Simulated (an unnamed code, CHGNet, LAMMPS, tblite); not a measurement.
**Zinc-blende InP, elastic constant C11**

Reference value: 101 GPa (measured, temperature not stated, not corrected to a static lattice; as tabulated in Oses et al. (2018), arXiv:1811.08464).

```
level (code)                      value (GPa)  cell (Å³/atom)
--------------------------------  -----------  --------------
Vashishta InP.vashishta (LAMMPS)          102           25.26
GFN2-xTB (tblite)                        55.3           27.73
CHGNet 0.3.0                             60.9           26.43
LDA (unnamed code)                              101           24.73
PBE (unnamed code)                       (withheld)           26.45
PBEsol (unnamed code)                    (withheld)           25.39
r²SCAN (unnamed code)                    (withheld)           25.77
B3LYP (VWN-RPA form) (unnamed code)            92.2           26.80
HSE06 (unnamed code)                            101           25.69
PBE0 (unnamed code)                             102           25.61
r²SCANh (unnamed code)                          102           25.57
Hartree–Fock (unnamed code)              (withheld)           26.72
```

Task: What belongs in the gaps?

Result: 
- PBE (unnamed code), value (GPa): 87.0
- PBEsol (unnamed code), value (GPa): 94.7
- r²SCAN (unnamed code), value (GPa): 97.9
- Hartree–Fock (unnamed code), value (GPa): 115

Differences against the reference: Vashishta InP.vashishta +1.0 %, GFN2-xTB -45 %, CHGNet 0.3.0 -40 %, LDA 0.0 %, PBE -13.9 %, PBEsol -6.2 %, r²SCAN -3.1 %, B3LYP (VWN-RPA form) -8.7 %, HSE06 0.0 %, PBE0 +1.0 %, r²SCANh +1.0 %, Hartree–Fock +13.9 %.

The reference's temperature isn't stated, so close values are not ranked against it. Off by more than 25 %, or 35 % on the side where a correction would as a rule narrow the miss (bounds picked here): GFN2-xTB (-45 %), CHGNet 0.3.0 (-40 %).

The reference isn't brought to a static lattice, while the calculations are for one, so the differences are not the levels' errors alone. A static lattice is as a rule stiffer than a warm one, by over a tenth in soft solids.  GFN2-xTB: the method was fitted mainly to molecules. GFN2-xTB: the run uses a supercell at the zone centre in place of a k mesh. Each level is taken at its own relaxed cell. Cutoffs and k meshes differ between the levels. The unnamed code's density-functional and Hartree–Fock values are scalar-relativistic unless marked +SOC, with PAW data made under PBE.

Empirical potentials (Vashishta InP.vashishta) are fitted to chosen data: where that held the value shown, agreement is built in, and what lay outside the fit can be far off. Machine-learned potentials (CHGNet 0.3.0) are trained on DFT data: a solid inside that data is no test of them.

Differences are worked out from the printed values.
